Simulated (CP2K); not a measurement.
**CH6Si (SMILES C[SiH3]): PM3**

What is the energy change on altering one bond length of CH6Si at PM3? 

The results are computed with CP2K 2026.2.

**The experiment to reproduce.**

NIST CCCBDB quotes, for the gas: dipole moment 0.74 D.

The results are compared with them further down.

### Step 1. Starting point

CH6Si: 8 atoms, total charge 0, spin state singlet. SMILES: `C[SiH3]`. Geometry: relaxed at PBE0-D4/def2-TZVP.

Bond lengths: C1–Si2 1.871 Å, C1–H3 1.092 Å, C1–H4 1.092 Å, C1–H5 1.092 Å, Si2–H6 1.488 Å, Si2–H7 1.488 Å, Si2–H8 1.488 Å. Some angles: C1–Si2–H6 110.7°, C1–Si2–H7 110.7°, C1–Si2–H8 110.7°, Si2–C1–H3 110.8°, Si2–C1–H4 110.8°, Si2–C1–H5 110.8°, H6–Si2–H7 108.2°, H6–Si2–H8 108.2°, H7–Si2–H8 108.2°, H3–C1–H4 108.1°.

### Step 2. The energy at PM3

molecule.xyz reads:

```xyz
8

C     -0.181500     0.239740    -0.940300
Si     0.162420    -0.214550     0.841500
H     -1.240470     0.112510    -1.175580
H      0.395470    -0.391420    -1.619800
H      0.086600     1.280720    -1.133860
H     -0.624960     0.646220     1.765390
H      1.605560    -0.040010     1.159870
H     -0.203110    -1.633210     1.102780
```

calc.inp reads:

```
&GLOBAL
    PROJECT calc
    RUN_TYPE ENERGY
    PRINT_LEVEL MEDIUM
&END GLOBAL
&FORCE_EVAL
    METHOD Quickstep
    &DFT
        &QS
            METHOD PM3
            EPS_DEFAULT 1.0E-10
            &SE
                &COULOMB
                    CUTOFF [angstrom] 50
                    RC_RANGE [angstrom] 0
                &END COULOMB
                &EXCHANGE
                    CUTOFF [angstrom] 50
                    RC_RANGE [angstrom] 0
                &END EXCHANGE
            &END SE
        &END QS
        &POISSON
            PERIODIC NONE
            POISSON_SOLVER ANALYTIC
        &END POISSON
        &SCF
            SCF_GUESS ATOMIC
            EPS_SCF 1.0E-06
            MAX_SCF 150
            ADDED_MOS 2
            &DIAGONALIZATION
                ALGORITHM STANDARD
            &END DIAGONALIZATION
            &MIXING
                METHOD DIRECT_P_MIXING
                ALPHA 0.4
            &END MIXING
        &END SCF
        &PRINT
            &MOMENTS
                PERIODIC F
                REFERENCE COM
                MAX_MOMENT 1
            &END MOMENTS
            &MO ON
                ENERGIES T
                OCCUPATION_NUMBERS T
                NDIGITS 6
                &EACH
                    QS_SCF 0
                &END EACH
                ADD_LAST NUMERIC
            &END MO
            &HIRSHFELD OFF
            &END HIRSHFELD
        &END PRINT
    &END DFT
    &SUBSYS
        &CELL
            ABC 18.8 18.9 19.4
            PERIODIC NONE
        &END CELL
        &TOPOLOGY
            COORD_FILE_NAME molecule.xyz
            COORD_FILE_FORMAT XYZ
            &CENTER_COORDINATES
            &END CENTER_COORDINATES
        &END TOPOLOGY
    &END SUBSYS
&END FORCE_EVAL
```

Command:

```console
OMP_NUM_THREADS=1 cp2k.psmp -i calc.inp > calc.out 2>&1
```

Output, cut to the lines that bear on the results:

```text
CP2K| version string:                                       CP2K version 2026.2
[...]
 GLOBAL| Method name                                                        CP2K
[...]
 GLOBAL| Run type                                                         ENERGY
[...]
                             - Atoms:                                          8
[...]
                             - Spherical basis functions:                     14
[...]
 Number of electrons:                                                         14
[...]
     1 P_Mix/Diag. 0.40E+00    0.0     0.83320405        -6.9368424849 -6.94E+00
[...]
    15 DIIS/Diag.  0.15E-06    0.0     0.00000032       -10.4112761548 -4.83E-12
  *** SCF run converged in    15 steps ***
  Core-core repulsion energy [eV]:                            471.42904961189004
  Core Hamiltonian energy [eV]:                              -393.13887317113370
  Two-electron integral energy [eV]:                         -723.19081664875966
  Electronic energy [eV]:                                    -754.73428149551353
  Total energy [eV]:                                         -283.30523188362349
  Atomic reference energy [eV]:                               283.12492135288238
  Heat of formation [kcal/mol]:                                -4.15805994819310
[...]
 SE_DIPOLE| Moment [Debye]          0.07931318      -0.10477625       0.41093869
 SE_DIPOLE| Derivative [a.u.]       0.00000000       0.00000000       0.00000000
 ENERGY| Total FORCE_EVAL ( QS ) energy [hartree]            -10.411276154754036
[...]
```

It took 0.22 s on 1 thread of Arm Neoverse V2, shared host.

### Step 3. The distorted shape

molecule.xyz reads:

```xyz
8

C     -0.456629     0.603163    -2.365704
Si     0.162420    -0.214550     0.841500
H     -1.515599     0.475933    -2.600984
H      0.120341    -0.027997    -3.045204
H     -0.188529     1.644143    -2.559264
H     -0.624960     0.646220     1.765390
H      1.605560    -0.040010     1.159870
H     -0.203110    -1.633210     1.102780
```

qs.inp reads:

```
&GLOBAL
 PROJECT qs
 RUN_TYPE ENERGY
 PRINT_LEVEL MEDIUM
&END GLOBAL

&FORCE_EVAL
 METHOD Quickstep
 &DFT
  &QS
   METHOD PM3
   EPS_DEFAULT 1.0E-10
   &SE
    &COULOMB
     CUTOFF [angstrom] 50
     RC_RANGE [angstrom] 0
    &END COULOMB
    &EXCHANGE
     CUTOFF [angstrom] 50
     RC_RANGE [angstrom] 0
    &END EXCHANGE
   &END SE
  &END QS
  &POISSON
   PERIODIC NONE
   POISSON_SOLVER ANALYTIC
  &END POISSON
  &SCF
   SCF_GUESS ATOMIC
   EPS_SCF 1.0E-06
   MAX_SCF 150
   ADDED_MOS 2
   &DIAGONALIZATION
    ALGORITHM STANDARD
   &END DIAGONALIZATION
   &MIXING
    METHOD DIRECT_P_MIXING
    ALPHA 0.4
   &END MIXING
  &END SCF
  &PRINT
   &MOMENTS
    PERIODIC F
    REFERENCE COM
    MAX_MOMENT 1
   &END MOMENTS
   &MO ON
    ENERGIES T
    OCCUPATION_NUMBERS T
    NDIGITS 6
    &EACH
     QS_SCF 0
    &END EACH
    ADD_LAST NUMERIC
   &END MO
   &HIRSHFELD OFF
   &END HIRSHFELD
  &END PRINT
 &END DFT
 &SUBSYS
  &CELL
   ABC 19.1 19.3 20.8
   PERIODIC NONE
  &END CELL
  &TOPOLOGY
   COORD_FILE_NAME molecule.xyz
   COORD_FILE_FORMAT XYZ
   &CENTER_COORDINATES
   &END CENTER_COORDINATES
  &END TOPOLOGY
 &END SUBSYS
&END FORCE_EVAL
```

Command:

```console
OMP_NUM_THREADS=1 cp2k.psmp -i qs.inp -o qs.out
```

Output, cut to the lines that bear on the results:

```text
CP2K| version string:                                       CP2K version 2026.2
[...]
 GLOBAL| Method name                                                        CP2K
[...]
 GLOBAL| Run type                                                         ENERGY
[...]
                             - Atoms:                                          8
[...]
                             - Spherical basis functions:                     14
[...]
 Number of electrons:                                                         14
[...]
     1 P_Mix/Diag. 0.40E+00    0.0     0.82992688        -7.0269178889 -7.03E+00
[...]
    15 DIIS/Diag.  0.12E-06    0.0     0.00000012       -10.2371137349 -3.68E-12
  *** SCF run converged in    15 steps ***
  Core-core repulsion energy [eV]:                            400.46333901109369
  Core Hamiltonian energy [eV]:                              -383.43065854051088
  Two-electron integral energy [eV]:                         -591.19742378663068
  Electronic energy [eV]:                                    -679.02937043382610
  Total energy [eV]:                                         -278.56603142273252
  Atomic reference energy [eV]:                               283.12492135288238
  Heat of formation [kcal/mol]:                               105.13050762405368
[...]
 SE_DIPOLE| Moment [Debye]          0.08578981      -0.11332517       0.44449117
 SE_DIPOLE| Derivative [a.u.]       0.00000000       0.00000000       0.00000000
 ENERGY| Total FORCE_EVAL ( QS ) energy [hartree]            -10.237113734868540
[...]
```

It took 0.22 s on 1 thread of Arm Neoverse V2, shared host.

### Step 4. Outcome

Level: PM3.

```
                                                          quantity           value
                                         first shape: total energy    -10.41128 Eh
                                        first shape: dipole moment          0.43 D
                                          first shape: HOMO energy       -11.11 eV
                                          first shape: LUMO energy         0.70 eV
                                        first shape: HOMO–LUMO gap        11.81 eV
                                    first shape: heat of formation   -4.2 kcal/mol
                                     distorted shape: total energy    -10.23711 Eh
                                    distorted shape: dipole moment          0.47 D
                                      distorted shape: HOMO energy        -7.97 eV
                                      distorted shape: LUMO energy        -2.02 eV
                                    distorted shape: HOMO–LUMO gap         5.95 eV
                                distorted shape: heat of formation  105.1 kcal/mol
energy change with the C1–Si2 bond stretched from 1.871 to 3.367 Å        4.739 eV
```

What this shows: One bond (distorted shape) is far stretched, which a spin-restricted single reference describes badly. With the C1–Si2 bond stretched from 1.871 to 3.367 Å the energy rises by 4.74 eV (109 kcal/mol). The first shape isn't relaxed at this level, so the change isn't measured from a minimum. A restricted reference can't describe the breaking bond well at this length. Experiment gives 0.74 D for the dipole moment (NIST CCCBDB), so the computed value is 0.31 D (42 %) too low.
